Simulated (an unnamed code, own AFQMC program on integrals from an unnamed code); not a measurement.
# AlBH (doublet): quantum Monte Carlo beside coupled cluster, cc-pVQZ

How near does AFQMC come to the top of the ladder for AlBH (doublet)?

Computed with the unnamed code, Gaussian basis, and an in-house AFQMC program on its integrals; all values are calculated. Level: cc-pVQZ, frozen cores.

The runs, in order: CCSD(T) on UHF; PBE (unrestricted); CCSD(T) on UHF; CCSD(T) on UHF; r2SCAN (unrestricted); PBE0 (unrestricted); B3LYP (unrestricted); wB97M-V (unrestricted); B2PLYP (unrestricted); Phaseless AFQMC, CISD trial on UHF; Phaseless AFQMC, single-determinant trial on UHF; Free-projection AFQMC, CISD trial on UHF; CCSD(T) on ROHF; Phaseless AFQMC, CISD trial on ROHF; Phaseless AFQMC, single-determinant trial on ROHF; Free-projection AFQMC, CISD trial on ROHF.

### 1 The system

The geometry is a PBE0/def2-TZVP stationary point (not a proven minimum).

3 atoms, charge 0, spin multiplicity 2.

Atoms are counted from 1 here; the program's logs count them from 0.

Bond lengths: B1–Al2 2.077 Å, Al2–H3 1.601 Å. Angles: B1–Al2–H3 125.0°.

### 2 CCSD(T) on UHF

Contents of in.yaml:

```yaml
crystal:
  periodic: [false, false, false]
  atoms:
    - {symbol: B, position_ang: [0.000000, -0.138799, 1.515922]}
    - {symbol: Al, position_ang: [0.000000, 0.096806, -0.547327]}
    - {symbol: H, position_ang: [0.000000, -1.102664, -1.608146]}
basis:
  gaussian: {orbitals: cc-pVQZ}
magnetization: {spin_polarized: true, initial_magnetization: 1}
correlation: {method: ccsd_t, electrons: outside_noble_gas, hamiltonian_folder: ham}
```

Command:

```
> dft run in.yaml --threads 1 --pin off --events-out ev --progress --plain --max-ram 16896MiB --backend cuda --devices 0, --max-vram 18GiB
```

The program printed, shortened:

```text
Functional definition: HF
  name "HF"
  cite "Fock, Z. Phys. 61, 126 (1930) doi:10.1007/BF01340294"
  parent pbe
[...]
867 factors; integrals over basis functions are off by at most 8.2e-4 eV
[...]
mean field -7266.54670121 eV, -267.0406658271 hartree, gradient 3.2e-6 eV, S^2 1.675059; 28 other end points of the search recorded, 0 dependent functions left out
determinant -7266.54670121 eV, -267.0406658271 hartree, with singles and doubles -7270.51117737 eV, -267.1863576390 hartree
determinant -7266.27393054 eV, -267.0306416899 hartree, with singles and doubles -7270.39149551 eV, -267.1819594115 hartree
determinant -7266.23953305 eV, -267.0293776055 hartree, with singles and doubles -7270.41687850 eV, -267.1828922193 hartree
determinant -7266.23553705 eV, -267.0292307554 hartree, with singles and doubles -7270.31504744 eV, -267.1791499968 hartree
determinant -7266.17296416 eV, -267.0269312441 hartree, with singles and doubles -7270.41561666 eV, -267.1828458475 hartree
determinant -7265.82676265 eV, -267.0142085732 hartree, with singles and doubles -7269.89135271 eV, -267.1635795027 hartree
determinant -7265.61739601 eV, -267.0065144911 hartree, with singles and doubles -7270.55360093 eV, -267.1879166759 hartree
determinant -7265.56019707 eV, -267.0044124687 hartree, with singles and doubles -7269.55971181 eV, -267.1513919246 hartree
[...]
determinant -7263.08015732 eV, -266.9132726890 hartree, with singles and doubles -7267.19495274 eV, -267.0644886316 hartree
determinant -7266.54670121 eV, -267.0406658271 hartree, with singles and doubles -7270.42035201 eV, -267.1830198685 hartree
determinant -7266.27393054 eV, -267.0306416899 hartree, with singles and doubles -7270.30572302 eV, -267.1788073309 hartree
determinant -7266.23953305 eV, -267.0293776055 hartree, with singles and doubles -7270.31961500 eV, -267.1793178517 hartree
determinant -7266.23553705 eV, -267.0292307554 hartree, with singles and doubles -7270.25380931 eV, -267.1768995371 hartree
determinant -7266.17296416 eV, -267.0269312441 hartree, with singles and doubles -7270.31432245 eV, -267.1791233539 hartree
determinant -7265.61739601 eV, -267.0065144911 hartree, with singles and doubles -7270.34989968 eV, -267.1804307930 hartree
determinant -7265.39328905 eV, -266.9982787122 hartree, with singles and doubles -7270.34425973 eV, -267.1802235289 hartree
determinant -7265.39434386 eV, -266.9983174755 hartree, with singles and doubles -7270.58728166 eV, -267.1891544201 hartree
6 core orbitals not correlated: weight in the atoms' cores, before any rotation towards them, 1.000 or more for the frozen orbitals, at most 0.000 for the correlated occupied ones
reference -7266.54670121 eV, -267.0406658271 hartree; 4, 3 occupied and 134, 135 virtual orbitals, 867 factors
second order -2.95604117 eV of doubles, -0.00000000 eV of singles
cycle   1  -3.87365073 eV  change    7.5e-8 eV  update   5.9e-6
perturbative correction -0.20977038 eV, -0.0077089193 hartree
Total energy: -7270.63012232 eV, -267.1907287851 hartree
```

Run time: 14 s. Hardware: 1 × NVIDIA H100 80GB HBM3 with 1 thread of AMD EPYC 7R13 (Zen 3), shared host; peak host memory 0.94 GiB.

From the report: ⟨S²⟩ of the determinant 1.675 (pure doublet: 0.75); correlation -4.0834 eV; T1 0.076; largest double amplitude 0.08. The determinant is far from a pure spin state, so its energy mixes those of several spin states (harmless only where they are near-degenerate, as at dissociation).

This run also writes the integrals to the folder ham.

### 3 PBE (unrestricted)

Changes to in.yaml since step 2:

```diff
@@ -9,2 +9,3 @@
 magnetization: {spin_polarized: true, initial_magnetization: 1}
-correlation: {method: ccsd_t, electrons: outside_noble_gas, hamiltonian_folder: ham}
+hamiltonian: {xc: {name: PBE}}
+output: {orbitals: {seedname: orbitals}}
```

Command:

```
> dft run in.yaml --threads 1 --pin off --events-out ev --progress --plain --max-ram 5632MiB --backend cpu
```

The program printed, shortened:

```text
Functional definition: PBE
  name "PBE"
  cite "Perdew, Burke & Ernzerhof, Phys. Rev. Lett. 77, 3865 (1996) doi:10.1103/PhysRevLett.77.3865"
  parent pbe
[...]
521 factors; their error is unknown
[...]
a density is far from that of the atoms, so the factors are made again for it
867 factors; integrals over basis functions are off by at most 8.2e-4 eV
[...]
mean field -7279.49708071 eV, -267.5165834958 hartree, gradient 4.1e-6 eV, S^2 1.291346; 0 other end points of the search recorded, 0 dependent functions left out
reference -7279.49712329 eV, -267.5165850606 hartree; 10, 9 occupied and 134, 135 virtual orbitals, 867 factors
Total energy: -7279.49712329 eV, -267.5165850606 hartree
```

Wall time 19 s (1 thread of AMD EPYC 7R13 (Zen 3), shared host); peak memory 0.68 GiB.

From the report: ⟨S²⟩ of the determinant 1.291 (pure doublet: 0.75). The determinant is far from a pure spin state, so its energy mixes those of several spin states (harmless only where they are near-degenerate, as at dissociation).

### 4 CCSD(T) on UHF

Changes to in.yaml since step 3:

```diff
@@ -7,5 +7,4 @@
 basis:
-  gaussian: {orbitals: cc-pVQZ}
+  gaussian: {orbitals: def2-TZVPP}
 magnetization: {spin_polarized: true, initial_magnetization: 1}
-hamiltonian: {xc: {name: PBE}}
-output: {orbitals: {seedname: orbitals}}
+correlation: {method: ccsd_t, electrons: outside_noble_gas}
```

Command:

```
> dft run in.yaml --threads 1 --pin off --events-out ev --progress --plain --max-ram 16896MiB --backend cuda --devices 0, --max-vram 18GiB
```

The program printed, shortened:

```text
Functional definition: HF
  name "HF"
  cite "Fock, Z. Phys. 61, 126 (1930) doi:10.1007/BF01340294"
  parent pbe
[...]
527 factors; integrals over basis functions are off by at most 1.9e-3 eV
[...]
mean field -7266.36336557 eV, -267.0339283667 hartree, gradient 5.8e-6 eV, S^2 1.673832; 30 other end points of the search recorded, 0 dependent functions left out
determinant -7266.36336557 eV, -267.0339283667 hartree, with singles and doubles -7270.11494869 eV, -267.1717965035 hartree
determinant -7266.08638776 eV, -267.0237496198 hartree, with singles and doubles -7269.98508498 eV, -267.1670241001 hartree
determinant -7266.05493403 eV, -267.0225937168 hartree, with singles and doubles -7269.92165187 eV, -267.1646929764 hartree
determinant -7266.05192766 eV, -267.0224832347 hartree, with singles and doubles -7270.01434741 eV, -267.1680994747 hartree
[...]
determinant -7265.98664171 eV, -267.0200840204 hartree, with singles and doubles -7269.97056531 eV, -267.1664905121 hartree
determinant -7265.43571756 eV, -266.9998379311 hartree, with singles and doubles -7270.00958481 eV, -267.1679244522 hartree
determinant -7265.20550844 eV, -266.9913779020 hartree, with singles and doubles -7270.00293753 eV, -267.1676801694 hartree
determinant -7265.21358988 eV, -266.9916748895 hartree, with singles and doubles -7270.17409079 eV, -267.1739699355 hartree
6 core orbitals not correlated: weight in the atoms' cores, before any rotation towards them, 1.000 or more for the frozen orbitals, at most 0.000 for the correlated occupied ones
reference -7266.36336557 eV, -267.0339283667 hartree; 4, 3 occupied and 77, 78 virtual orbitals, 527 factors
second order -2.74786937 eV of doubles, -0.00000000 eV of singles
cycle   1  -3.71998157 eV  change    2.4e-7 eV  update   5.2e-6
perturbative correction -0.19257730 eV, -0.0070770851 hartree
Total energy: -7270.27592444 eV, -267.1777122531 hartree
```

Run time: 7 s. Hardware: 1 × NVIDIA H100 80GB HBM3 with 1 thread of AMD EPYC 7R13 (Zen 3), shared host; peak host memory 0.84 GiB.

From the report: ⟨S²⟩ of the determinant 1.674 (pure doublet: 0.75); correlation -3.9126 eV; T1 0.076; largest double amplitude 0.10. The determinant is far from a pure spin state, so its energy mixes those of several spin states (harmless only where they are near-degenerate, as at dissociation).

### 5 CCSD(T) on UHF

Changes to in.yaml since step 4:

```diff
@@ -7,3 +7,3 @@
 basis:
-  gaussian: {orbitals: def2-TZVPP}
+  gaussian: {orbitals: "def2-QZVPP.json"}
 magnetization: {spin_polarized: true, initial_magnetization: 1}
```

Launched as before.

The program printed, shortened:

```text
Functional definition: HF
  name "HF"
  cite "Fock, Z. Phys. 61, 126 (1930) doi:10.1007/BF01340294"
  parent pbe
[...]
928 factors; integrals over basis functions are off by at most 8.2e-4 eV
[...]
mean field -7266.57384593 eV, -267.0416633773 hartree, gradient 3.2e-6 eV, S^2 1.675416; 30 other end points of the search recorded, 0 dependent functions left out
determinant -7266.57384593 eV, -267.0416633773 hartree, with singles and doubles -7270.53926165 eV, -267.1873897173 hartree
determinant -7266.30098988 eV, -267.0316361023 hartree, with singles and doubles -7270.41996292 eV, -267.1830055696 hartree
determinant -7266.26617588 eV, -267.0303567115 hartree, with singles and doubles -7270.44570975 eV, -267.1839517481 hartree
determinant -7266.26386656 eV, -267.0302718456 hartree, with singles and doubles -7270.34608280 eV, -267.1802905253 hartree
[...]
determinant -7266.20012757 eV, -267.0279294810 hartree, with singles and doubles -7270.34006153 eV, -267.1800692478 hartree
determinant -7265.64227337 eV, -267.0074287172 hartree, with singles and doubles -7270.37590350 eV, -267.1813864159 hartree
determinant -7265.42042733 eV, -266.9992760257 hartree, with singles and doubles -7270.37013637 eV, -267.1811744776 hartree
determinant -7265.41947756 eV, -266.9992411222 hartree, with singles and doubles -7270.61744109 eV, -267.1902627586 hartree
6 core orbitals not correlated: weight in the atoms' cores, before any rotation towards them, 1.000 or more for the frozen orbitals, at most 0.000 for the correlated occupied ones
reference -7266.57384593 eV, -267.0416633773 hartree; 4, 3 occupied and 147, 148 virtual orbitals, 928 factors
second order -2.95651483 eV of doubles, -0.00000000 eV of singles
cycle   1  -3.87249656 eV  change   -2.3e-7 eV  update   6.0e-6
perturbative correction -0.20963633 eV, -0.0077039930 hartree
Total energy: -7270.65597882 eV, -267.1916789940 hartree
```

Run time: 16 s. Hardware: 1 × NVIDIA H100 80GB HBM3 with 1 thread of AMD EPYC 7R13 (Zen 3), shared host; peak host memory 0.96 GiB.

From the report: ⟨S²⟩ of the determinant 1.675 (pure doublet: 0.75); correlation -4.0821 eV; T1 0.076; largest double amplitude 0.07. The determinant is far from a pure spin state, so its energy mixes those of several spin states (harmless only where they are near-degenerate, as at dissociation).

### 6 r2SCAN (unrestricted)

Changes to in.yaml since step 5:

```diff
@@ -7,4 +7,4 @@
 basis:
-  gaussian: {orbitals: "def2-QZVPP.json"}
+  gaussian: {orbitals: cc-pVQZ}
 magnetization: {spin_polarized: true, initial_magnetization: 1}
-correlation: {method: ccsd_t, electrons: outside_noble_gas}
+hamiltonian: {xc: {name: r2SCAN}}
```

Command:

```
> dft run in.yaml --threads 1 --pin off --events-out ev --progress --plain --max-ram 5632MiB --backend cpu
```

The program printed, shortened:

```text
Functional definition: r2SCAN
  name "r2SCAN"
  cite "Furness, Kaplan, Ning, Perdew & Sun, J. Phys. Chem. Lett. 11, 8208 (2020) doi:10.1021/acs.jpclett.0c02405"
  cite "Furness, Kaplan, Ning, Perdew & Sun, J. Phys. Chem. Lett. 11, 9248 (2020) doi:10.1021/acs.jpclett.0c03077"
  parent r2scan
[...]
521 factors; their error is unknown
[...]
mean field -7283.24512549 eV, -267.6543216008 hartree, gradient 8.7e-6 eV, S^2 1.505572; 11 other end points of the search recorded, 0 dependent functions left out
reference -7283.24514626 eV, -267.6543223641 hartree; 10, 9 occupied and 134, 135 virtual orbitals, 521 factors
Total energy: -7283.24514626 eV, -267.6543223641 hartree
```

Wall time 33 s (1 thread of AMD EPYC 7R13 (Zen 3), shared host); peak memory 0.69 GiB.

From the report: ⟨S²⟩ of the determinant 1.506 (pure doublet: 0.75). The determinant is far from a pure spin state, so its energy mixes those of several spin states (harmless only where they are near-degenerate, as at dissociation).

### 7 PBE0 (unrestricted)

Changes to in.yaml since step 6:

```diff
@@ -9,2 +9,3 @@
 magnetization: {spin_polarized: true, initial_magnetization: 1}
-hamiltonian: {xc: {name: r2SCAN}}
+hamiltonian: {xc: {name: PBE0}}
+output: {orbitals: {seedname: orbitals}}
```

The command is unchanged.

The program printed, shortened:

```text
Functional definition: PBE0
  name "PBE0"
  cite "Adamo & Barone, J. Chem. Phys. 110, 6158 (1999) doi:10.1063/1.478522"
  cite "Perdew, Burke & Ernzerhof, Phys. Rev. Lett. 77, 3865 (1996) doi:10.1103/PhysRevLett.77.3865"
  parent pbe
[...]
556 factors; their error is unknown
[...]
mean field -7280.18387687 eV, -267.5418227890 hartree, gradient 6.4e-6 eV, S^2 1.429094; 10 other end points of the search recorded, 0 dependent functions left out
reference -7280.18390945 eV, -267.5418239863 hartree; 10, 9 occupied and 134, 135 virtual orbitals, 556 factors
Total energy: -7280.18390945 eV, -267.5418239863 hartree
```

Wall time 16 s (1 thread of AMD EPYC 7R13 (Zen 3), shared host); peak memory 1.7 GiB.

From the report: ⟨S²⟩ of the determinant 1.429 (pure doublet: 0.75). The determinant is far from a pure spin state, so its energy mixes those of several spin states (harmless only where they are near-degenerate, as at dissociation).

### 8 B3LYP (unrestricted)

Changes to in.yaml since step 7:

```diff
@@ -9,3 +9,2 @@
 magnetization: {spin_polarized: true, initial_magnetization: 1}
-hamiltonian: {xc: {name: PBE0}}
-output: {orbitals: {seedname: orbitals}}
+hamiltonian: {xc: {name: B3LYP}}
```

Same command.

The program printed, shortened:

```text
Functional definition: B3LYP
  name "B3LYP"
  cite "Stephens, Devlin, Chabalowski & Frisch, J. Phys. Chem. 98, 11623 (1994) doi:10.1021/j100096a001"
  cite "Becke, Phys. Rev. A 38, 3098 (1988) doi:10.1103/PhysRevA.38.3098"
  cite "Lee, Yang & Parr, Phys. Rev. B 37, 785 (1988) doi:10.1103/PhysRevB.37.785"
  cite "Vosko, Wilk & Nusair, Can. J. Phys. 58, 1200 (1980) doi:10.1139/p80-159"
[...]
546 factors; their error is unknown
[...]
a density is far from that of the atoms, so the factors are made again for it
867 factors; integrals over basis functions are off by at most 8.2e-4 eV
mean field -7285.09035263 eV, -267.7221324477 hartree, gradient 8.6e-7 eV, S^2 1.293024; 0 other end points of the search recorded, 0 dependent functions left out
reference -7285.09056520 eV, -267.7221402593 hartree; 10, 9 occupied and 134, 135 virtual orbitals, 867 factors
Total energy: -7285.09056520 eV, -267.7221402593 hartree
```

It took 17 s on 1 thread of AMD EPYC 7R13 (Zen 3), shared host; peak memory 1.7 GiB.

From the report: ⟨S²⟩ of the determinant 1.293 (pure doublet: 0.75). The determinant is far from a pure spin state, so its energy mixes those of several spin states (harmless only where they are near-degenerate, as at dissociation).

### 9 wB97M-V (unrestricted)

Changes to in.yaml since step 8:

```diff
@@ -9,2 +9,3 @@
 magnetization: {spin_polarized: true, initial_magnetization: 1}
-hamiltonian: {xc: {name: B3LYP}}
+hamiltonian: {xc: {name: wB97M-V}}
+output: {orbitals: {seedname: orbitals}}
```

Launched as before.

The program printed, shortened:

```text
Functional definition: wB97M-V
  name "wB97M-V"
  cite "Mardirossian & Head-Gordon, J. Chem. Phys. 144, 214110 (2016) doi:10.1063/1.4952647"
  cite "Becke, J. Chem. Phys. 107, 8554 (1997) doi:10.1063/1.475007"
  cite "Vydrov & Van Voorhis, J. Chem. Phys. 133, 244103 (2010) doi:10.1063/1.3521275"
  # Of w^i u^j: cxij and so on, Table III.
[...]
  gx(w, u) = 1 - cx + cx01*u + cx10*w
  gss(w, u) = css00 + css04*u^4 + css10*w + css20*w^2 + css43*w^4*u^3
  gos(w, u) = cos00 + cos10*w + (cos20 + cos21*u)*w^2 + (cos60 + cos61*u)*w^6
[...]
      + integral(e_c_pw_mod_opposite_spin*gos(b97_w_opposite, b97_u_opposite)) + vv10(b, c)
528 factors; their error is unknown
178 factors; integrals over basis functions are off by at most 3.6e-5 eV
[...]
mean field -7283.26092364 eV, -267.6549021723 hartree, gradient 2.8e-6 eV, S^2 1.220393; 5 other end points of the search recorded, 0 dependent functions left out
reference -7283.26096863 eV, -267.6549038257 hartree; 10, 9 occupied and 134, 135 virtual orbitals, 528 factors
Total energy: -7283.26096863 eV, -267.6549038257 hartree
```

Run time: 19 s. Hardware: 1 thread of AMD EPYC 7R13 (Zen 3), shared host; peak memory 1.7 GiB.

From the report: ⟨S²⟩ of the determinant 1.220 (pure doublet: 0.75).

### 10 B2PLYP (unrestricted)

Changes to in.yaml since step 9:

```diff
@@ -9,3 +9,3 @@
 magnetization: {spin_polarized: true, initial_magnetization: 1}
-hamiltonian: {xc: {name: wB97M-V}}
-output: {orbitals: {seedname: orbitals}}
+hamiltonian: {xc: {name: B2PLYP}}
+correlation: {electrons: outside_noble_gas}
```

Launched as before.

The program printed, shortened:

```text
Functional definition: B2PLYP
  name "B2PLYP"
  cite "Grimme, J. Chem. Phys. 124, 034108 (2006) doi:10.1063/1.2148954"
  cite "Becke, Phys. Rev. A 38, 3098 (1988) doi:10.1103/PhysRevA.38.3098"
  cite "Lee, Yang & Parr, Phys. Rev. B 37, 785 (1988) doi:10.1103/PhysRevB.37.785"
[...]
867 factors; integrals over basis functions are off by at most 8.2e-4 eV
[...]
mean field -7279.22346676 eV, -267.5065283684 hartree, gradient 5.6e-6 eV, S^2 1.513422; 13 other end points of the search recorded, 0 dependent functions left out
6 core orbitals not correlated: weight in the atoms' cores, before any rotation towards them, 1.000 or more for the frozen orbitals, at most 0.000 for the correlated occupied ones
reference -7279.22360084 eV, -267.5065332960 hartree; 4, 3 occupied and 134, 135 virtual orbitals, 867 factors
second order -4.13079761 eV of doubles, -0.00000000 eV of singles
Total energy: -7280.33891620 eV, -267.5475203793 hartree
```

Run time: 34 s. Hardware: 1 thread of AMD EPYC 7R13 (Zen 3), shared host; peak memory 1.7 GiB.

From the report: ⟨S²⟩ of the determinant 1.513 (pure doublet: 0.75). The determinant is far from a pure spin state, so its energy mixes those of several spin states (harmless only where they are near-degenerate, as at dissociation).

### 11 Phaseless AFQMC, CISD trial on UHF

It reads the integrals that the CCSD(T) run on this determinant wrote.

Command:

```
> afqmc ham --method phaseless --trial cisd --walkers 200 --populations 10 --least-time 60 --time-step 0.005 --steps-per-block 50 --equilibration-blocks 28 --max-blocks 4000 --target-error 0.00016 --factor-cut 1e-05 --start spin_pure --seed 5012 --release-times 0.24,0.51,0.99,1.62,2.4 --release-step 0.03 --release-every 3 --taylor-order 6
```

The program printed:

```text
orbitals 138  electrons 4 3  factors 867 of 867
reference energy -267.04066583 Eh
CCSD correlation -0.14235408 Eh in 23 cycles, weight of the determinant in the CISD state 0.8004
energy of the start -267.159580 Eh
 block  time / (1/Eh)  mean weight  energy / Eh
     1     0.250  1.0007  -267.169828
     2     0.500  1.0001  -267.176064
     3     0.750  1.0002  -267.180518
     4     1.000  1.0005  -267.185499
     5     1.250  1.0008  -267.187911
     6     1.500  1.0007  -267.188850
     7     1.750  1.0010  -267.189183
     8     2.000  0.9992  -267.189854
     9     2.250  0.9993  -267.192340
    10     2.500  0.9998  -267.192533
    20     5.000  1.0007  -267.192902
    39     9.750  1.0007  -267.194566
    58    14.500  1.0010  -267.194016
    77    19.250  0.9995  -267.194673
    96    24.000  0.9997  -267.194427
   115    28.750  1.0017  -267.191222
   134    33.500  0.9999  -267.190396
   153    38.250  0.9994  -267.193353
   172    43.000  0.9994  -267.196565
   191    47.750  0.9983  -267.193260
   210    52.500  0.9985  -267.194655
   229    57.250  0.9999  -267.194520
   248    62.000  0.9989  -267.197007
   267    66.750  0.9991  -267.193711
   286    71.500  0.9989  -267.192853
   305    76.250  1.0013  -267.192885
   324    81.000  0.9995  -267.195998
   343    85.750  0.9995  -267.194360
   362    90.500  1.0003  -267.194109
   381    95.250  0.9990  -267.194639
   400   100.000  0.9991  -267.195165
   419   104.750  1.0012  -267.196578
   438   109.500  1.0012  -267.198653
   457   114.250  0.9989  -267.192461
   476   119.000  0.9991  -267.195016
   495   123.750  0.9999  -267.196590
   514   128.500  0.9991  -267.193171
   533   133.250  1.0000  -267.189863
   552   138.000  1.0003  -267.195364
   571   142.750  1.0003  -267.196996
   590   147.500  1.0004  -267.194826
   609   152.250  1.0012  -267.198049
   628   157.000  0.9989  -267.190084
   647   161.750  0.9990  -267.197912
   666   166.500  1.0008  -267.196424
   685   171.250  1.0010  -267.188603
   704   176.000  0.9990  -267.195418
   723   180.750  0.9995  -267.200163
   742   185.500  1.0001  -267.194931
   761   190.250  1.0011  -267.195799
   780   195.000  1.0001  -267.191115
error from the spread of 10 populations
released: time / (1/Eh)  energy / Eh  error  mean overlap
  0.24  -267.195017  0.000428  0.9957
  0.51  -267.195293  0.000319  0.9952
  0.99  -267.195787  0.000288  0.9937
  1.62  -267.196223  0.000169  0.9908
  2.40  -267.196149  0.000350  0.9817
energy -267.194287 +/- 0.000395 Eh
```

Energy -7270.7270 ± 0.0107 eV. Caveats: constraint bias not in the error; error above the target.

(Continued in part 2 of 2.)
